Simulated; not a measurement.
## Polymorphs of Na2S

Method: DFT PBE, scalar-relativistic, plane waves, PAW. All cells share a 420 eV cutoff and Γ-centred k meshes spaced at most 0.3 Å⁻¹ (0.19 for metals, 2π included).

All energies are static (0 K, no zero-point motion). Larger cells and other orderings weren't all tried, so the list isn't exhaustive. No run is spin-polarised.

```tsv
#	started from	space group	atoms	V (Å³/atom)	ΔE (meV/atom)	gap on mesh (eV)
1	database cell	Fm-3m (No. 225)	3	23.6	0	2.45
2	database cell	Pnma (No. 62)	12	21.7	39	2.14
3	database cell	P6_3/mmc (No. 194)	6	20.8	103	1.68
```

The lowest structure: Space group Fm-3m (No. 225), cubic, a = 6.568 Å. Na is coordinated by 4 S at 2.84 Å and 6 Na at 3.28 Å; S has 8 Na at 2.84 Å. Its energy against the elements is -1.082 eV/atom. Formation energies are uncorrected and refer to the lowest elemental structures computed at the same level.

```xyz
3
Lattice="0.0000 3.2839 3.2839 3.2839 0.0000 3.2839 3.2839 3.2839 0.0000" Properties=species:S:1:pos:R:3 pbc="T T T"
Na    1.6420    1.6420    1.6420
Na    4.9259    4.9259    4.9259
S     0.0000    0.0000    0.0000
```

The second: Space group Pnma (No. 62), orthorhombic, a = 7.167 Å, b = 4.331 Å, c = 8.406 Å. Around Na on Wyckoff site c (4 atoms of the primitive cell) lie 4 S at 2.76–2.83 Å and 8 Na at 3.24–3.52 Å; Na on Wyckoff site c (4 atoms of the primitive cell) is coordinated by 3 S at 2.88–2.96 Å, 2 S at 3.28 Å and 2 Na at 3.31 Å (next Na at 3.32 Å); S has 7 Na at 2.76–2.96 Å and 2 Na at 3.28 Å.

(1) Which structure would take over first under pressure, if all were incompressible?

Answers

(1) Number 2, Pnma (No. 62), has the least ΔE/ΔV: 39 meV/atom over 23.61 − 21.75 Å³/atom, about 3.4 GPa. This crude estimate ignores compression.

Run times: 14 of the runs behind this took 0.78 s to 2.8 min of wall time each (median 8.7 s), on 1 to 10 threads of various Arm Neoverse and Intel Xeon processors (where recorded). Some hosts were shared with other jobs. The program was a development build.
